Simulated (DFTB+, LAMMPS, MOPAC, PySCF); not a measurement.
# How well does each level of theory give the bulk modulus B0 of cubic BN?

Reference value: 410 GPa (measured, 0 K value with the zero-point phonon effect removed, sources range from 388 to 410; as tabulated in Mejia-Rodriguez and Trickey (2018), arXiv:1807.09216).

| level (code) | value (GPa) | cell (Å³/atom) |
|---|---|---|
| ExTeP BN.extep (LAMMPS) | 402 | 5.63 |
| Tersoff BNC.tersoff (LAMMPS) | 466 | 5.33 |
| DFTB cp2k-nonscc (DFTB+) | 264 | 6.34 |
| PM6 semi-empirical Hartree-Fock (MOPAC) (MOPAC) | 549 | 6.02 |
| PBE (PySCF) | ? | 5.97 |
| Hartree–Fock (PySCF) | ? | 5.85 |
| MP2 (PySCF) | 392 ± 10 | 5.86 |

**Question.** Complete the blanks.

**Answer.** 
- PBE (PySCF), value (GPa): 369 ± 10
- Hartree–Fock (PySCF), value (GPa): 426 ± 10

Errors against the reference: ExTeP BN.extep -2.0 %, Tersoff BNC.tersoff +13.7 %, DFTB cp2k-nonscc -36 %, PM6 semi-empirical Hartree-Fock (MOPAC) +34 %, PBE -10.0 %, Hartree–Fock +3.9 %, MP2 -4.4 %.

Leaving aside ExTeP BN.extep, Tersoff BNC.tersoff, which can be fitted to such values or carry a doubt: Nearest, and too close to rank with a margin of 5.3 % (twice that across the reference) picked here for doubts on the reference and the settings: Hartree–Fock (+3.9 %), MP2 (-4.4 %). PBE (-10.0 %) is farther off than MP2 by just over this margin, but can't be ranked against Hartree–Fock, which lies across the reference. Farthest off: DFTB cp2k-nonscc (-36 %), PM6 semi-empirical Hartree-Fock (MOPAC) (+34 %). Within 15 %: PBE, Hartree–Fock, MP2.

A ± on a computed value is a rough bar: the spread of its extrapolation, a floor set from checks against published values, or a statistical error. Tersoff BNC.tersoff: the potential file covers more elements than this solid holds. DFTB cp2k-nonscc: this tight-binding set is not self-consistent in the charges. PM6 semi-empirical Hartree-Fock (MOPAC): the method was fitted mainly to molecules. PM6 semi-empirical Hartree-Fock (MOPAC): the run uses a supercell at the zone centre in place of a k mesh. Each level is taken at its own relaxed cell.

Empirical potentials (ExTeP BN.extep, Tersoff BNC.tersoff) are fitted to chosen data, which need not cover the solid at hand: agreement can be built in, and what lay outside the fit can be far off.

Differences are worked out from the printed values.
